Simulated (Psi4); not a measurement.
**SCl2O2 (SMILES O=S(=O)(Cl)Cl): B3LYP/6-31G(d) (Cartesian functions)**

What is the vertical ionisation energy of SCl2O2 at B3LYP/6-31G* (Cartesian functions)? 

The results are computed with Psi4 1.11.

3 further runs of the same task are left out: 2 that didn't finish, 1 set aside as unsound or not needed.

**What was measured.**

From NIST CCCBDB, for the gas: dipole moment 1.81 D.

The results are compared with them further down.

## Step 1: Starting point

SCl2O2 has 5 atoms, charge 0, and is taken as a singlet. SMILES: `O=S(=O)(Cl)Cl`. Geometry: relaxed at PBE0-D4/def2-TZVP.

Bond lengths: O1–S2 1.415 Å, S2–O3 1.416 Å, S2–Cl4 2.013 Å, S2–Cl5 2.013 Å. Angles: O1–S2–O3 123.0°, O1–S2–Cl4 107.8°, O1–S2–Cl5 107.8°, O3–S2–Cl4 107.8°, O3–S2–Cl5 107.8°, Cl4–S2–Cl5 100.5°.

## Step 2: Energy and gradient at B3LYP/6-31G(d) (Cartesian functions)

The input, job.dat:

```
memory 1600 MB

molecule system {
  0 1
  O      0.866100     0.300300    -1.246600
  S     -0.068500     0.126800    -0.197800
  O     -1.381700     0.653700    -0.241000
  Cl    -0.209600    -1.845200     0.179900
  Cl     0.793700     0.764400     1.505600
  symmetry c1
}

set {
  basis 6-31G*
  puream false
  e_convergence 1e-09
  d_convergence 1e-08
  scf_type pk
  dft_radial_points 99
  dft_spherical_points 590
}

e_tot, wfn = gradient('b3lyp', return_wfn=True)
oeprop(wfn, 'MAYER_INDICES', 'DIPOLE', 'WIBERG_LOWDIN_INDICES', title='B3LYP')
```

On the command line:

```
$ psi4 job.dat job.out -n 1
```

job.out, shortened:

```text
[...]
  Running in c1 symmetry.
[...]
  Nuclear repulsion =  404.866142157148261
[...]
  Multiplicity = 1
[...]
  Nalpha       = 33
  Nbeta        = 33
[...]
    Number of basis functions: 87
[...]
   @RKS iter   1: -1468.63462602354525    8.18075e-01   1.03276e-02 DIIS/ADIIS
[...]
   @RKS iter  12: -1468.93650854605448   -7.95808e-12   6.05906e-09 DIIS
[...]
    Orbital Energies [Eh]
    ---------------------
    Doubly Occupied:
       1A   -101.599506     2A   -101.599493     3A    -89.184082
       4A    -19.215563     5A    -19.215531     6A     -9.520086
       7A     -9.520064     8A     -8.214470     9A     -7.284419
      10A     -7.284404    11A     -7.273494    12A     -7.273478
      13A     -7.273116    14A     -7.273101    15A     -6.178841
      16A     -6.178370    17A     -6.176884    18A     -1.202447
      19A     -1.091542    20A     -0.928685    21A     -0.891295
      22A     -0.671967    23A     -0.576166    24A     -0.549237
      25A     -0.520062    26A     -0.416466    27A     -0.413775
      28A     -0.412420    29A     -0.401544    30A     -0.389489
      31A     -0.355719    32A     -0.352616    33A     -0.350112
[...]
  @RKS Final Energy: -1468.93650854605448
   => Energetics <=
    Nuclear Repulsion Energy =            404.8661421571482606
    One-Electron Energy =               -2830.9536089517218898
    Two-Electron Energy =                1037.3347394746606369
    DFT Exchange-Correlation Energy =     -80.1837812261415053
    Empirical Dispersion Energy =           0.0000000000000000
    VV10 Nonlocal Energy =                  0.0000000000000000
    Total Energy =                      -1468.9365085460544833
[...]
  -Total Gradient:
     Atom            X                  Y                   Z
    ------   -----------------  -----------------  -----------------
       1       -0.030504802459    -0.005303387041     0.033534324934
       2       -0.004080433254     0.007849170361    -0.012403237350
       3        0.042228369390    -0.016687077747     0.000901410557
       4        0.002146160629     0.022598315639    -0.003135825748
       5       -0.009792462387    -0.008451204428    -0.018905812241
[...]
 Multipole Moments:
 ------------------------------------------------------------------------------------
     Multipole            Electronic (a.u.)      Nuclear  (a.u.)        Total (a.u.)
 ------------------------------------------------------------------------------------
 L = 1.  Multiply by 2.5417464519 to convert [e a0] to [Debye]
 Dipole X            :          0.5684088           -0.4051014            0.1633074
 Dipole Y            :         -1.0515682            0.7495985           -0.3019697
 Dipole Z            :          1.6394295           -1.1689849            0.4704445
 Magnitude           :                                                    0.5823856
[...]
```

Run time: 9.3 s. Hardware: 1 thread of AMD EPYC 9R45 (Zen 5), shared host; peak memory 0.87 GiB.

## Step 3: The doublet cation: a single-point energy at UB3LYP/6-31G(d) (Cartesian functions)

The input, run_ase.py:

```python
import numpy as np
from ase.calculators.psi4 import Psi4
from ase import Atoms

a = Atoms(['O', 'S', 'O', 'Cl', 'Cl'], positions=[
    [0.866100, 0.300300, -1.246600],
    [-0.068500, 0.126800, -0.197800],
    [-1.381700, 0.653700, -0.241000],
    [-0.209600, -1.845200, 0.179900],
    [0.793700, 0.764400, 1.505600],
])
calc = Psi4(atoms=a, method='b3lyp', basis='6-31G*', memory='1600MB', num_threads=1, charge=1, multiplicity=2, label='cl2o2s', reference='uks')
calc.psi4.set_options({'puream': False, 'e_convergence': 1e-09, 'd_convergence': 1e-08, 'scf_type': 'pk', 'dft_radial_points': 99, 'dft_spherical_points': 590, 'maxiter': 200})
a.calc = calc

print(f'energy: {a.get_potential_energy():.6f} eV')
```

On the command line:

```
$ python run_ase.py
```

cl2o2s.dat, shortened:

```text
[...]
  Running in c1 symmetry.
[...]
  Nuclear repulsion =  404.866142157148261
[...]
  Multiplicity = 2
[...]
  Nalpha       = 33
  Nbeta        = 32
[...]
    Number of basis functions: 87
[...]
   @UKS iter   1: -1468.12829979389926    1.32440e+00   1.07843e-02 DIIS/ADIIS
[...]
   @UKS iter  26: -1468.48790375955468   -1.34150e-11   6.55338e-09 DIIS
[...]
   @S^2 Observed:                7.539914862E-01
[...]
    Orbital Energies [Eh]
    ---------------------
    Alpha Occupied:
       1A   -101.883451     2A   -101.883444     3A    -89.414758
       4A    -19.456599     5A    -19.456410     6A     -9.800951
       7A     -9.800932     8A     -8.447234     9A     -7.564388
      10A     -7.564375    11A     -7.561193    12A     -7.561184
      13A     -7.551007    14A     -7.550997    15A     -6.411535
      16A     -6.411085    17A     -6.409040    18A     -1.438245
      19A     -1.326190    20A     -1.191871    21A     -1.160919
      22A     -0.917942    23A     -0.822470    24A     -0.779355
      25A     -0.745766    26A     -0.680663    27A     -0.657430
      28A     -0.652438    29A     -0.643080    30A     -0.640368
      31A     -0.624253    32A     -0.598292    33A     -0.585843
[...]
  @UKS Final Energy: -1468.48790375955468
   => Energetics <=
    Nuclear Repulsion Energy =            404.8661421571482606
    One-Electron Energy =               -2814.3238808628366314
    Two-Electron Energy =                1020.8337875705256010
    DFT Exchange-Correlation Energy =     -79.8639526243920130
    Empirical Dispersion Energy =           0.0000000000000000
    VV10 Nonlocal Energy =                  0.0000000000000000
    Total Energy =                      -1468.4879037595546833
[...]
 Multipole Moments:
 ------------------------------------------------------------------------------------
     Multipole            Electronic (a.u.)      Nuclear  (a.u.)        Total (a.u.)
 ------------------------------------------------------------------------------------
 L = 1.  Multiply by 2.5417464519 to convert [e a0] to [Debye]
 Dipole X            :          0.7135721           -0.4051014            0.3084706
 Dipole Y            :         -1.3190567            0.7495985           -0.5694582
 Dipole Z            :          2.0565558           -1.1689849            0.8875709
 Magnitude           :                                                    1.0987351
[...]
```

On the terminal:

```text
energy: -39959.591221 eV
```

It took 18 s on 1 thread of AMD EPYC 9R45 (Zen 5), shared host; peak memory 0.88 GiB.

## Step 4: Summary of results

At B3LYP/6-31G* (Cartesian functions):

| quantity | value |
| --- | --- |
| singlet SCl2O2: total energy | -1468.93651 Eh |
| singlet SCl2O2: dipole moment | 1.48 D |
| singlet SCl2O2: HOMO energy | -9.53 eV |
| singlet SCl2O2: LUMO energy | -3.32 eV |
| singlet SCl2O2: HOMO–LUMO gap | 6.21 eV |
| singlet SCl2O2: largest force on an atom | 2.347 eV/Å |
| doublet cation: total energy | -1468.48790 Eh |
| doublet cation: HOMO energy (highest over α and β) | -15.83 eV |
| doublet cation: LUMO energy (lowest over α and β) | -14.73 eV |
| doublet cation: ⟨S²⟩ | 0.754 |
| vertical ionisation energy (to the doublet cation) | 12.207 eV |

The vertical ionisation energy comes to 12.21 eV (282 kcal/mol). The largest force (singlet SCl2O2) is 2.35 eV/Å: the shape isn't a stationary point for this species at this level. −ε(HOMO) before ionisation, 9.53 eV, is 2.68 eV below this ionisation energy. At B3LYP/6-31G*: The measured dipole moment is 1.81 D (NIST CCCBDB); the computed value is 0.33 D (18 %) too low.
